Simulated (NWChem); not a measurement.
# C2H7N (dimethylamine) at HF/6-31G(d) (spherical functions)

Wanted: the polarisability of C2H7N (dimethylamine). 

Program for the calculation: NWChem 7.3.0.

2 further runs of the same task are left out: 2 set aside as unsound or not needed.

**What was measured.**

NIST CCCBDB quotes, for the gas: mean polarisability 36.76 bohr³.

How close the calculation comes is told below.

## (1) The system as given

C2H7N: 10 atoms, total charge 0, spin state singlet. As SMILES, `CNC`. Geometry: relaxed at PBE0-D4/def2-TZVP.

Bond lengths: C1–N2 1.445 Å, N2–C3 1.445 Å, C1–H4 1.092 Å, C1–H5 1.094 Å, C1–H6 1.104 Å, N2–H7 1.011 Å, C3–H8 1.094 Å, C3–H9 1.092 Å, C3–H10 1.104 Å. Some angles: C1–N2–C3 112.8°, C1–N2–H7 109.8°, C3–N2–H7 109.8°, N2–C1–H4 110.0°, N2–C1–H5 109.4°, N2–C1–H6 114.0°, N2–C3–H8 109.4°, N2–C3–H9 110.0°, N2–C3–H10 114.0°, H4–C1–H5 107.5°.

## (2) The response to a field at HF/6-31G(d) (spherical functions)

The input, run.nw:

```
start run
title "C2H7N polarizability"
memory total 2200 mb
charge 0

geometry units angstrom noautosym nocenter noautoz
 C     -0.856700     0.407300    -0.748800
 N     -0.459900    -0.174400     0.512500
 C      0.945800    -0.503900     0.558500
 H     -1.910600     0.690500    -0.714000
 H     -0.740700    -0.334800    -1.544500
 H     -0.268400     1.295100    -1.038900
 H     -0.689100     0.456900     1.268600
 H      1.158300    -1.294800    -0.167100
 H      1.207400    -0.885700     1.547500
 H      1.613700     0.343700     0.326200
end

basis "ao basis" spherical bse
 * library 6-31G*
end

scf
 thresh 1e-05
 maxiter 80
 print low
end

property
 response 1 0
end

task scf property
```

Started as:

```console
$ nwchem run.nw > run.out
```

Output:

```text
[...]
  functions       =    56
[...]
  wavefunction    = RHF
[...]
         Total SCF energy =   -134.237580998839
      One-electron energy =   -347.949871638278
      Two-electron energy =    129.192225340515
 Nuclear repulsion energy =     84.520065298924
        Time for solution =      4.2s
[...]
 Anisotropic =       5.0879804
[...]
```

It took 9.6 s on 1 thread of AMD EPYC 7R43 (Zen 3), shared host; peak memory 0.098 GiB.

## (3) What came out

At HF/6-31G* (spherical functions):

```
                  quantity          value
              total energy  -134.23758 Eh
mean static polarisability     28.6 bohr³
```

**Reading.** Experiment gives 36.8 bohr³ for the mean polarisability (NIST CCCBDB), so the computed value is 8.2 bohr³ (22 %) too low.
